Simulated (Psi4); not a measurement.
# CS (carbon monosulfide), step by step, part 2 of 2

Psi4 1.11. Earlier steps stand in the parts before.

## 5. The vertical excitations at TDA-B3LYP/def2-TZVP (density fitting, save jk yes) (run 4)

input.dat reads:

```
memory 1600 MB

molecule geom {
  0 1
  C
  S 1 r2

  r2 = 1.531988
  units angstrom
}

set {
  basis def2-TZVP
  reference rks
  save_jk true
}

from psi4.driver.procrouting.response.scf_response import tdscf_excitations
e, wfn = energy("b3lyp", return_wfn=True)
states = tdscf_excitations(wfn, states=6, tda=True)
```

The run is started by

```bash
$ psi4 -i input.dat -o output.dat -n 1
```

output.dat:

```text
Psi4 1.11 release

   => Loading Basis Set <=

    Name: DEF2-TZVP
    Role: ORBITAL
    Keyword: BASIS

         ---------------------------------------------------------
                                   SCF
                              RKS Reference
                        1 Threads,   1525 MiB Core
         ---------------------------------------------------------

  ==> Geometry <==

    Molecular point group: c2v
    Full point group: C_inf_v

    Geometry (in Angstrom), charge = 0, multiplicity = 1:

       Center              X                  Y                   Z               Mass
    ------------   -----------------  -----------------  -----------------  -----------------
         C            0.000000000000     0.000000000000    -1.113907716106    12.000000000000
         S            0.000000000000     0.000000000000     0.418080283894    31.972071174400

  Running in c2v symmetry.

  Rotational constants: A = ************  B =      0.82321  C =      0.82321 [cm^-1]
  Rotational constants: A = ************  B =  24679.21704  C =  24679.21704 [MHz]
  Nuclear repulsion =   33.160189390726302

  Charge       = 0
  Multiplicity = 1
  Electrons    = 22
  Nalpha       = 11
  Nbeta        = 11

  ==> Algorithm <==

  SCF Algorithm Type is DF.
  DIIS enabled.
  MOM disabled.
  Fractional occupation disabled.
  Guess Type is SAD.
  Energy threshold   = 1.00e-06
  Density threshold  = 1.00e-06
  Integral threshold = 1.00e-12

  ==> Primary Basis <==

  Basis Set: DEF2-TZVP
    Blend: DEF2-TZVP
    Number of shells: 24
    Number of basis functions: 68
    Number of Cartesian functions: 78
    Spherical Harmonics?: true
    Max angular momentum: 3

  ==> DFT Potential <==

   => LibXC <=

    Version 7.1.2

   => Composite Functional: B3LYP <=

    B3LYP Hyb-GGA Exchange-Correlation Functional

    Deriv               =              1
    GGA                 =           TRUE
    Meta                =          FALSE

    Exchange Hybrid     =           TRUE
    MP2 Hybrid          =          FALSE

   => Exchange Functionals <=

    0.0800   Slater exchange
    0.7200         Becke 88

   => Exact (HF) Exchange <=

    0.2000               HF

   => Correlation Functionals <=

    0.1900   Vosko, Wilk & Nusair (VWN5_RPA)
    0.8100   Lee, Yang & Parr

   => LibXC Density Thresholds  <==

    XC_HYB_GGA_XC_B3LYP:  1.00E-15

   => Molecular Quadrature <=

    Radial Scheme          =       TREUTLER
    Pruning Scheme         =           NONE
    Nuclear Scheme         =       TREUTLER

    Blocking Scheme        =         OCTREE
    BS radius alpha        =              1
    Pruning alpha          =              1
    Radial Points          =             75
    Spherical Points       =            302
    Total Points           =          42437
    Total Blocks           =            386
    Max Points             =            256
    Max Functions          =             67
    Weights Tolerance      =       1.00E-15

   => Loading Basis Set <=

    Name: (DEF2-TZVP AUX)
    Role: JKFIT
    Keyword: DF_BASIS_SCF

  ==> Integral Setup <==

  DFHelper Memory: AOs need 0.008 GiB; user supplied 1.042 GiB.
  SCF_SUBTYPE=INCORE selected. In-core MEM_DF algorithm will be used.
  Using in-core AOs.

  ==> MemDFJK: Density-Fitted J/K Matrices <==

    J tasked:                   Yes
    K tasked:                   Yes
    wK tasked:                   No
    Memory [MiB]:              1066
    Algorithm:                 Core
    Schwarz Cutoff:           1E-12
    Mask sparsity (%):       0.2163
    Fitting Condition:        1E-10

   => Auxiliary Basis Set <=

  Basis Set: (DEF2-TZVP AUX)
    Blend: DEF2-UNIVERSAL-JKFIT
    Number of shells: 63
    Number of basis functions: 203
    Number of Cartesian functions: 244
    Spherical Harmonics?: true
    Max angular momentum: 4

  Cached 100.0% of DFT collocation blocks in 0.076 [GiB].

  Minimum eigenvalue in the overlap matrix is 1.1506173819E-03.
  Reciprocal condition number of the overlap matrix is 2.6298691301E-04.
    Using symmetric orthogonalization.

  ==> Pre-Iterations <==

  SCF Guess: Superposition of Atomic Densities via on-the-fly atomic UHF (no occupation information).

   -------------------------
    Irrep   Nso     Nmo
   -------------------------
     A1        30      30
     A2         6       6
     B1        16      16
     B2        16      16
   -------------------------
    Total      68      68
   -------------------------

  ==> Iterations <==

                           Total Energy        Delta E     RMS |[F,P]|

   @DF-RKS iter SAD:  -435.88473330989876   -4.35885e+02   0.00000e+00
   @DF-RKS iter   1:  -436.07078536565700   -1.86052e-01   1.62420e-02 DIIS/ADIIS
   @DF-RKS iter   2:  -435.52595288149939    5.44832e-01   2.63688e-02 DIIS/ADIIS
   @DF-RKS iter   3:  -436.24998714711495   -7.24034e-01   3.71368e-03 DIIS/ADIIS
   @DF-RKS iter   4:  -436.25640777091451   -6.42062e-03   1.12501e-03 DIIS/ADIIS
   @DF-RKS iter   5:  -436.25713174519194   -7.23974e-04   2.29453e-04 DIIS/ADIIS
   @DF-RKS iter   6:  -436.25716414700622   -3.24018e-05   7.34499e-05 DIIS
   @DF-RKS iter   7:  -436.25716867483612   -4.52783e-06   1.11574e-05 DIIS
   @DF-RKS iter   8:  -436.25716877382791   -9.89918e-08   3.64792e-07 DIIS
  Energy and wave function converged.

  ==> Post-Iterations <==

   Electrons on quadrature grid:
      Ntotal   =   21.9999993364 ; deviation = -6.636e-07

    Orbital Energies [Eh]
    ---------------------

    Doubly Occupied:

       1A1   -88.909141     2A1   -10.273520     3A1    -7.989492
       1B1    -5.948652     1B2    -5.948652     4A1    -5.947560
       5A1    -0.841296     6A1    -0.527972     2B1    -0.360942
       2B2    -0.360942     7A1    -0.317393

    Virtual:

       3B2    -0.093999     3B1    -0.093999     8A1     0.076545
       9A1     0.108705     4B1     0.211607     4B2     0.211607
      10A1     0.214853    11A1     0.297867     1A2     0.297867
       5B1     0.305214     5B2     0.305214    12A1     0.306743
       6B1     0.409664     6B2     0.409664    13A1     0.633621
       2A2     0.717358    14A1     0.717358    15A1     0.796178
      16A1     0.969357     7B1     0.994064     7B2     0.994064
      17A1     1.279330    18A1     1.404360     3A2     1.404360
       8B1     1.412399     8B2     1.412399     9B1     1.437107
       9B2     1.437107    19A1     1.507950    10B1     1.601357
      10B2     1.601357    20A1     1.607553    21A1     1.663561
       4A2     1.663562    11B2     1.748248    11B1     1.748248
      12B1     2.082500    12B2     2.082500    22A1     2.127199
      23A1     2.485227    13B1     2.675336    13B2     2.675336
       5A2     2.862566    24A1     2.862567    25A1     3.015479
       6A2     3.015479    14B1     3.113491    14B2     3.113491
      26A1     3.340051    15B1     3.528908    15B2     3.528908
      27A1     3.854416    16B1     8.771894    16B2     8.771894
      28A1     9.213353    29A1    20.078455    30A1    21.433375

    Final Occupation by Irrep:
             A1    A2    B1    B2
    DOCC [     7,    0,    2,    2 ]
    NA   [     7,    0,    2,    2 ]
    NB   [     7,    0,    2,    2 ]

  @DF-RKS Final Energy:  -436.25716877382791

   => Energetics <=

    Nuclear Repulsion Energy =             33.1601893907263019
    One-Electron Energy =                -666.1735669761856116
    Two-Electron Energy =                 221.7401197679410245
    DFT Exchange-Correlation Energy =     -24.9839109563095718
    Empirical Dispersion Energy =           0.0000000000000000
    VV10 Nonlocal Energy =                  0.0000000000000000
    Total Energy =                       -436.2571687738279138

Computation Completed

Properties will be evaluated at   0.000000,   0.000000,   0.000000 [a0]

Properties computed using the SCF density matrix

 Multipole Moments:

 ------------------------------------------------------------------------------------
     Multipole            Electronic (a.u.)      Nuclear  (a.u.)        Total (a.u.)
 ------------------------------------------------------------------------------------

 L = 1.  Multiply by 2.5417464519 to convert [e a0] to [Debye]
 Dipole X            :          0.0000000            0.0000000            0.0000000
 Dipole Y            :          0.0000000            0.0000000            0.0000000
 Dipole Z            :          0.7537463            0.0110327            0.7647790
 Magnitude           :                                                    0.7647790

 ------------------------------------------------------------------------------------

	total time  =          1 seconds =       0.02 minutes

******************************************************************************************
**********                               WARNING                                **********
**********       The names of excited state variables changed between 1.5       **********
**********     and 1.6. For a quick solution, remove the symmetry specifier     **********
**********   from the variable name. For full details, see 'Notes on Psivars'   **********
**********                        in the documentation.                         **********
******************************************************************************************

         ---------------------------------------------------------
                         TDSCF excitation energies
         ---------------------------------------------------------

  ==> Options <==

     Residual threshold  : 1.0000e-04
     Initial guess       : denominators
     Reference           : RHF
     Solver type         : TDA (Davidson)

  ==> Requested Excitations <==

      2 singlet states with A1 symmetry
      2 singlet states with A2 symmetry
      1 singlet states with B1 symmetry
      1 singlet states with B2 symmetry

  ==> Seeking the lowest 2 singlet states with A1 symmetry

                         Generalized Davidson Solver

  ==> Options <==

    Max number of iterations        = 60
    Eigenvector tolerance           = 1.0000e-04
    Max number of expansion vectors = 400

  => Iterations <=
                           Max[D[value]]     Max[|R|]   # vectors
  DavidsonSolver iter   1:   3.28535e-01  7.72546e-02      8
  DavidsonSolver iter   2:   9.36851e-03  2.23310e-02     10
  DavidsonSolver iter   3:   3.66879e-04  2.61532e-03     12
  DavidsonSolver iter   4:   3.46979e-06  2.00050e-04     13
  DavidsonSolver iter   5:   1.61476e-08  6.72729e-05     14      Converged

  ==> Seeking the lowest 2 singlet states with A2 symmetry

                         Generalized Davidson Solver

  ==> Options <==

    Max number of iterations        = 60
    Eigenvector tolerance           = 1.0000e-04
    Max number of expansion vectors = 400

  => Iterations <=
                           Max[D[value]]     Max[|R|]   # vectors
  DavidsonSolver iter   1:   2.09107e-01  2.79581e-02      8
  DavidsonSolver iter   2:   4.44993e-04  1.28191e-03     10
  DavidsonSolver iter   3:   9.71671e-07  4.44545e-05     12      Converged

  ==> Seeking the lowest 1 singlet states with B1 symmetry

                         Generalized Davidson Solver

  ==> Options <==

    Max number of iterations        = 60
    Eigenvector tolerance           = 1.0000e-04
    Max number of expansion vectors = 200

  => Iterations <=
                           Max[D[value]]     Max[|R|]   # vectors
  DavidsonSolver iter   1:   1.86478e-01  8.20000e-02      4
  DavidsonSolver iter   2:   5.66611e-03  7.33957e-03      5
  DavidsonSolver iter   3:   4.54578e-05  5.87831e-04      6
  DavidsonSolver iter   4:   1.36245e-07  2.58531e-05      7      Converged

  ==> Seeking the lowest 1 singlet states with B2 symmetry

                         Generalized Davidson Solver

  ==> Options <==

    Max number of iterations        = 60
    Eigenvector tolerance           = 1.0000e-04
    Max number of expansion vectors = 200

  => Iterations <=
                           Max[D[value]]     Max[|R|]   # vectors
  DavidsonSolver iter   1:   1.86478e-01  8.20000e-02      4
  DavidsonSolver iter   2:   5.66611e-03  7.33957e-03      5
  DavidsonSolver iter   3:   4.54578e-05  5.87831e-04      6
  DavidsonSolver iter   4:   1.36245e-07  2.58531e-05      7      Converged

******************************************************************************************
**********                               WARNING                                **********
**********  Length-gauge rotatory strengths are **NOT** gauge-origin invariant  **********
******************************************************************************************

                                    Excitation Energy         Total Energy        Oscillator Strength             Rotatory Strength
     #   Sym: GS->ES (Trans)        au              eV              au          au (length)    au (velocity)    au (length)    au (velocity)
    ---- -------------------- --------------- --------------- --------------- --------------- --------------- --------------- ---------------
     1      A1->B2 (1 B2)      0.18077         4.91890        -436.07640       0.0108          0.0003          0.0000         -0.0000
     2      A1->B1 (1 B1)      0.18077         4.91890        -436.07640       0.0108          0.0003          0.0000         -0.0000
     3      A1->A2 (1 A2)      0.19823         5.39405        -436.05894       0.0000          0.0000          0.0000         -0.0000
     4      A1->A1 (1 A1)      0.20866         5.67795        -436.04851       0.0000          0.0000          0.0000         -0.0000
     5      A1->A2 (1 A2)      0.20866         5.67795        -436.04851       0.0000          0.0000          0.0000         -0.0000
     6      A1->A1 (1 A1)      0.31880         8.67489        -435.93837       0.0375          0.0226          0.0000         -0.0000

Contributing excitations
Only contributions with abs(coeff) > 1.00e-01 will be printed:

Excited State    1 (1 B2):   0.18077 au   252.06 nm f = 0.0108
  Sums of squares: Xssq =  1.000000e+00
      7a1  ->   3b2     0.993539 (98.712%)

Excited State    2 (1 B1):   0.18077 au   252.06 nm f = 0.0108
  Sums of squares: Xssq =  1.000000e+00
      7a1  ->   3b1     0.993539 (98.712%)

Excited State    3 (1 A2):   0.19823 au   229.85 nm f = 0.0000
  Sums of squares: Xssq =  1.000000e+00
      2b1  ->   3b2    -0.706725 (49.946%)
      2b2  ->   3b1     0.706725 (49.946%)

Excited State    4 (1 A1):   0.20866 au   218.36 nm f = 0.0000
  Sums of squares: Xssq =  1.000000e+00
      2b1  ->   3b1    -0.706752 (49.950%)
      2b2  ->   3b2     0.706752 (49.950%)

Excited State    5 (1 A2):   0.20866 au   218.36 nm f = 0.0000
  Sums of squares: Xssq =  1.000000e+00
      2b1  ->   3b2    -0.706752 (49.950%)
      2b2  ->   3b1    -0.706752 (49.950%)

Excited State    6 (1 A1):   0.31880 au   142.92 nm f = 0.0375
  Sums of squares: Xssq =  1.000000e+00
      7a1  ->   8a1     0.765140 (58.544%)
      7a1  ->  10a1    -0.109980 ( 1.210%)
      7a1  ->  12a1     0.102859 ( 1.058%)
      2b1  ->   3b1     0.432317 (18.690%)
      2b2  ->   3b2     0.432317 (18.690%)

******************************************************************************************
**********                               WARNING                                **********
**********       The names of excited state variables changed between 1.5       **********
**********     and 1.6. For a quick solution, remove the symmetry specifier     **********
**********   from the variable name. For full details, see 'Notes on Psivars'   **********
**********                        in the documentation.                         **********
******************************************************************************************

    Psi4 run time: 0:00:03.13
```

Run time: 3.9 s. Hardware: 1 thread of AMD EPYC 9R45 (Zen 5), shared host; peak memory 0.29 GiB.

The roots found:

| excited state | energy (eV) | strength | label |
| --- | --- | --- | --- |
| 1 | 4.919 | 0.0108 | B2 1 |
| 2 | 4.919 | 0.0108 | B1 1 |
| 3 | 5.394 | 0.0000 | A2 1 |
| 4 | 5.678 | 0.0000 | A1 1 |
| 5 | 5.678 | 0.0000 | A2 1 |
| 6 | 8.675 | 0.0375 | A1 1 |

## 6. Results

This closing draws on all 2 parts.

| quantity | value |
| --- | --- |
| run 1, B3LYP/def2-TZVP: total energy at the end | -436.25717 Eh |
| run 1, B3LYP/def2-TZVP: dipole moment | 1.94 D |
| run 1, B3LYP/def2-TZVP: HOMO energy | -8.64 eV |
| run 1, B3LYP/def2-TZVP: LUMO energy | -2.56 eV |
| run 1, B3LYP/def2-TZVP: HOMO–LUMO gap | 6.08 eV |
| run 1, B3LYP/def2-TZVP: bond length | 1.532 Å |
| run 2, B3LYP/def2-TZVP: harmonic wavenumber | 1311 cm⁻¹ |
| run 2, B3LYP/def2-TZVP: zero-point energy | 7.8 kJ/mol |
| run 2, B3LYP/def2-TZVP: ideal-gas entropy at 400 K (symmetry number 1 as used) | 52.4 cal/(mol K) |
| run 3, MP2/def2-TZVPP: total energy | -435.65205 Eh |
| run 3, MP2/def2-TZVPP: HOMO energy (Hartree–Fock orbitals) | -12.61 eV |
| run 3, MP2/def2-TZVPP: LUMO energy (Hartree–Fock orbitals) | 1.58 eV |
| run 3, MP2/def2-TZVPP: HOMO–LUMO gap (Hartree–Fock orbitals) | 14.18 eV |
| run 3, MP2/def2-TZVPP: correlation energy (6 core orbitals frozen) | -302.6 mEh |
| run 4, TDA-B3LYP/def2-TZVP: ground-state or mean-field energy | -436.25717 Eh |
| run 4, TDA-B3LYP/def2-TZVP: dipole moment (B3LYP Kohn–Sham density) | 1.94 D |
| run 4, TDA-B3LYP/def2-TZVP: HOMO energy (B3LYP Kohn–Sham orbitals) | -8.64 eV |
| run 4, TDA-B3LYP/def2-TZVP: LUMO energy (B3LYP Kohn–Sham orbitals) | -2.56 eV |
| run 4, TDA-B3LYP/def2-TZVP: HOMO–LUMO gap (B3LYP Kohn–Sham orbitals) | 6.08 eV |
| run 4, TDA-B3LYP/def2-TZVP: lowest excitation energy | 4.92 eV |

In words: The optimisation (run 1, B3LYP/def2-TZVP) took 3 steps and changed the energy by -0.000 eV. The one mode (run 2, B3LYP/def2-TZVP) is real, so the shape is a minimum at this level. At B3LYP/def2-TZVP: Experiment gives 1.98 D for the dipole moment (NIST CCCBDB), so the computed value is 0.04 D (1.8 %) too low. At B3LYP/def2-TZVP: Experiment gives 1285 cm⁻¹ for the harmonic wavenumber (Huber and Herzberg, Constants of Diatomic Molecules), so the computed value is 26 cm⁻¹ (2.0 %) too high. The brightest of the 6 transitions from the ground state lies at 8.67 eV (143 nm, f = 0.038); the lowest, at 4.92 eV, has f = 0.011. Roots above 8.6 eV lie over the negative of the HOMO energy, where those of Rydberg kind are poorly described; valence roots are less touched.
